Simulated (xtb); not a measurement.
Relaxation of H3Si (intended: SMILES [SiH3]; every atom displaced at random, sigma 0.30 A). Method: GFN2-xTB (xtb).

```bash
xtb start.xyz --gfn 2 --chrg 0 --uhf 1 --ohess vtight --cycles 600 --iterations 500
```

```xyz
4

Si     0.037481     0.619638    -0.081188
H     -1.544779    -0.837293     0.140314
H      0.208809     1.065741    -1.115369
H      1.298520    -0.848021     1.056312
```

Output:

```
   -------------------------------------------------
          |                Calculation Setup                |
           -------------------------------------------------

          program call               : xtb start.xyz --gfn 2 --chrg 0 --uhf 1 --ohess vtight --cycles 600 --iterations 500
          coordinate file            : start.xyz


molecular fragmentation (1/2 indicates fragments):
1212
# atoms in fragment 1/2:     2     2
 fragment masses (1/2) :       29.09        2.02
CMA distance (Bohr)    :   3.118
constraining FC (au)   :  0.0500

           -------------------------------------------------
          |                 G F N 2 - x T B                 |
           -------------------------------------------------

        Reference                      10.1021/acs.jctc.8b01176
      * Hamiltonian:
        H0-scaling (s, p, d)           1.850000    2.230000    2.230000
        zeta-weighting                 0.500000
      * Dispersion:
        s8                             2.700000
        a1                             0.520000
        a2                             5.000000
        s9                             5.000000
      * Repulsion:
        kExp                           1.500000    1.000000
        rExp                           1.000000
      * Coulomb:
        alpha                          2.000000
        third order                    shell-resolved
        anisotropic                    true
        a3                             3.000000
        a5                             4.000000
        cn-shift                       1.200000
        cn-exp                         4.000000
        max-rad                        5.000000


          ...................................................
          :                      SETUP                      :
          :.................................................:
          :  # basis functions                  13          :
          :  # atomic orbitals                  12          :
          :  # shells                            6          :
          :  # electrons                         7          :
          :  max. iterations                   500          :
          :  Hamiltonian                  GFN2-xTB          :
          :  restarted?                      false          :
          :  GBSA solvation                  false          :
          :  PC potential                    false          :
          :  electronic temp.          300.0000000     K    :
          :  accuracy                    1.0000000          :
          :  -> integral cutoff          0.2500000E+02      :
          :  -> integral neglect         0.1000000E-07      :
          :  -> SCF convergence          0.1000000E-05 Eh   :
          :  -> wf. convergence          0.1000000E-03 e    :
          :  Broyden damping             0.4000000          :
          :  net charge                          0          :
          :  unpaired electrons                  1          :
          ...................................................

 iter      E             dE          RMSdq      gap      omega  full diag
   1     -3.0130535 -0.301305E+01  0.941E+00    1.35       0.0  T
   2     -3.0845352 -0.714817E-01  0.582E+00    1.23       1.0  T
   3     -3.0988200 -0.142848E-01  0.389E+00    1.24       1.0  T
   4     -3.0881836  0.106364E-01  0.266E+00    1.14       1.0  T
   5     -3.1027198 -0.145362E-01  0.529E-01    1.17       1.0  T
   6     -3.1028258 -0.105979E-03  0.171E-01    1.17       1.0  T
   7     -3.1028231  0.261784E-05  0.987E-02    1.17       1.0  T
   8     -3.1028379 -0.147548E-04  0.200E-02    1.17       2.5  T
   9     -3.1028380 -0.678740E-07  0.920E-03    1.17       5.4  T
  10     -3.1028380 -0.444050E-08  0.178E-03    1.17      28.2  T
  11     -3.1028380 -0.472285E-09  0.103E-03    1.17      48.7  T
  12     -3.1028380 -0.177855E-08  0.239E-04    1.17     209.5  T
  13     -3.1028380 -0.825775E-10  0.606E-05    1.17     825.6  T

   *** convergence criteria satisfied after 13 iterations ***

         #    Occupation            Energy/Eh            Energy/eV
      -------------------------------------------------------------
         1        2.0000           -0.6828256             -18.5806
         2        2.0000           -0.4106766             -11.1751
         3        2.0000           -0.3635448              -9.8926
         4        1.0000           -0.3080396              -8.3822 (HOMO)
         5                         -0.2650708              -7.2129 (LUMO)
         6                         -0.2424502              -6.5974
         7                         -0.1462601              -3.9799
         8                         -0.1044879              -2.8433
         9                         -0.0983015              -2.6749
       ...                                ...                  ...
        12                          2.2192904              60.3900
[...]
      -------------------------------------------------------------
         1        2.0000           -0.6747231             -18.3601
         2        2.0000           -0.4239450             -11.5361
         3        2.0000           -0.4239399             -11.5360
         4        1.0000           -0.2708770              -7.3709 (HOMO)
         5                         -0.1618251              -4.4035 (LUMO)
         6                         -0.1618165              -4.4033
         7                         -0.1290773              -3.5124
         8                         -0.0833098              -2.2670
         9                         -0.0833090              -2.2670
        10                          0.5821556              15.8413
        11                          0.6905211              18.7900
        12                          0.6905789              18.7916
      -------------------------------------------------------------
                  HL-Gap            0.1090519 Eh            2.9675 eV
             Fermi-level           -0.2818798 Eh           -7.6703 eV

     #   Z          covCN         q      C6AA      α(0)
     1  14 Si       2.765     0.279   184.623    29.836
     2   1 H        0.922    -0.093     5.323     3.608
     3   1 H        0.922    -0.093     5.322     3.608
     4   1 H        0.922    -0.093     5.323     3.608

 Mol. C6AA /au·bohr⁶  :        412.693330
 Mol. C8AA /au·bohr⁸  :      19082.286366
 Mol. α(0) /au        :         40.660511


Wiberg/Mayer (AO) data.
largest (>0.10) Wiberg bond orders for each atom

 ---------------------------------------------------------------------------
     #   Z sym  total        # sym  WBO       # sym  WBO       # sym  WBO
 ---------------------------------------------------------------------------
     1  14 Si   2.697 --     4 H    0.899     3 H    0.899     2 H    0.899
     2   1 H    0.991 --     1 Si   0.899
     3   1 H    0.991 --     1 Si   0.899
     4   1 H    0.991 --     1 Si   0.899
 ---------------------------------------------------------------------------

Topologies differ in total number of bonds
Writing topology from bond orders to xtbtopo.mol

molecular dipole:
                 x           y           z       tot (Debye)
Molecule has the following symmetry elements: (C3) 3*(sigma)
It seems to be the C3v point group
 q only:       -0.036       0.116       0.115
   full:        0.012      -0.038      -0.038       0.140
molecular quadrupole (traceless):
                xx          xy          yy          xz          yz          zz
 q only:       -0.450      -0.234       0.230      -0.233       0.748       0.220
  q+dip:        0.095       0.049      -0.049       0.049      -0.158      -0.046
   full:       -0.057      -0.030       0.029      -0.029       0.095       0.028

           -------------------------------------------------
          |                Geometry Summary                 |
           -------------------------------------------------

      molecular mass/u    :       31.1093210
   center of mass at/Å    :       -0.0446979       0.1437959       0.1428011
  moments of inertia/u·Å² :        0.3298156E+01   0.3298296E+01   0.6044787E+01
rotational constants/cm⁻¹ :        0.5111230E+01   0.5111012E+01   0.2788788E+01

 * 3 selected distances

     #   Z          #   Z                                           value/Å
     1  14 Si       2   1 H                                       1.4492025 (max)
     1  14 Si       3   1 H                                       1.4491522 (min)
     1  14 Si       4   1 H                                       1.4491577

 * 1 distinct bonds (by element types)

   Z      Z             #   av. dist./Å        max./Å        min./Å
   1 H   14 Si          3     1.4491708     1.4492025     1.4491522

           -------------------------------------------------
          |               Frequency Printout                |
           -------------------------------------------------
 projected vibrational frequencies (cm⁻¹)
eigval :       -0.00    -0.00     0.00     0.00     0.00     0.00
eigval :      492.05   765.29   765.40  2358.54  2387.97  2388.31
 reduced masses (amu)
   1:  7.82   2: 25.00   3: 18.82   4: 21.76   5:  3.72   6:  2.71   7:  3.55   8:  2.18
   9:  2.18  10:  1.10  11:  2.25  12:  2.25
 IR intensities (km·mol⁻¹)
   1:  0.06   2:  0.01   3:  0.04   4:  0.02   5:  0.20   6:  0.13   7: 32.48   8:212.24
   9:211.79  10:  3.87  11:494.40  12:493.24
 Raman intensities (Ä⁴*amu⁻¹)
   1:  0.00   2:  0.00   3:  0.00   4:  0.00   5:  0.00   6:  0.00   7:  0.00   8:  0.00
   9:  0.00  10:  0.00  11:  0.00  12:  0.00
 output can be read by thermo (or use thermo option).
 writing <g98.out> molden fake output.
 recommended (thermochemical) frequency scaling factor: 1.0
           -------------------------------------------------
          |             Thermodynamic Functions             |
           -------------------------------------------------

c3v symmetry found (for desy threshold:  0.10E+00) used in thermo

          ...................................................
          :                      SETUP                      :
          :.................................................:
          :  # frequencies                           6      :
          :  # imaginary freq.                       0      :
          :  linear?                             false      :
          :  only rotor calc.                    false      :
          :  symmetry                              c3v      :
          :  rotational number                       3      :
          :  scaling factor                  1.0000000      :
          :  rotor cutoff                   50.0000000 cm⁻¹ :
          :  imag. cutoff                  -20.0000000 cm⁻¹ :
          :.................................................:

    mode    ω/cm⁻¹     T·S(HO)/kcal·mol⁻¹    T·S(FR)/kcal·mol⁻¹   T·S(vib)
   ------------------------------------------------------------------------
   ------------------------------------------------------------------------

   temp. (K)  partition function   enthalpy   heat capacity  entropy
                                   cal/mol     cal/K/mol   cal/K/mol   J/K/mol
 298.15  VIB   1.16                  256.288      2.695      1.154
         ROT   206.                  888.752      2.981     13.573
         INT   239.                 1145.041      5.676     14.727
         TR   0.168E+27             1481.254      4.968     36.221
         TOT                        2626.2946    10.6440    50.9485   213.1685

       T/K    H(0)-H(T)+PV         H(T)/Eh          T*S/Eh         G(T)/Eh
   ------------------------------------------------------------------------
    298.15    0.418527E-02    0.250477E-01    0.242073E-01    0.840427E-03
   ------------------------------------------------------------------------

         :::::::::::::::::::::::::::::::::::::::::::::::::::::
         ::                  THERMODYNAMIC                  ::
         :::::::::::::::::::::::::::::::::::::::::::::::::::::
         :: total free energy          -3.189448391861 Eh   ::
         ::.................................................::
         :: total energy               -3.190288819251 Eh   ::
         :: zero point energy           0.020862437282 Eh   ::
         :: G(RRHO) w/o ZPVE           -0.020022009891 Eh   ::
         :: G(RRHO) contrib.            0.000840427391 Eh   ::
         :::::::::::::::::::::::::::::::::::::::::::::::::::::

optimized geometry written to: xtbopt.xyz


           -------------------------------------------------
          | TOTAL ENERGY               -3.190288819251 Eh   |
          | TOTAL ENTHALPY             -3.165241115049 Eh   |
          | TOTAL FREE ENERGY          -3.189448391861 Eh   |
          | GRADIENT NORM               0.000024618538 Eh/α |
          | HOMO-LUMO GAP               2.967453348363 eV   |
           -------------------------------------------------
```

Outcome: the intended bonds are there; minimum. This xTB method has no spin polarisation; the multiplicity only sets the occupations. Bonds are judged by distance (1.2 times the sum of covalent radii, 1.32 for bridging hydrogen, 1.5 where pieces are held stiffly; atoms across a flat four-ring of two O, N, S or halogen bridges, and doubly bridged s-block atoms, are not joined).
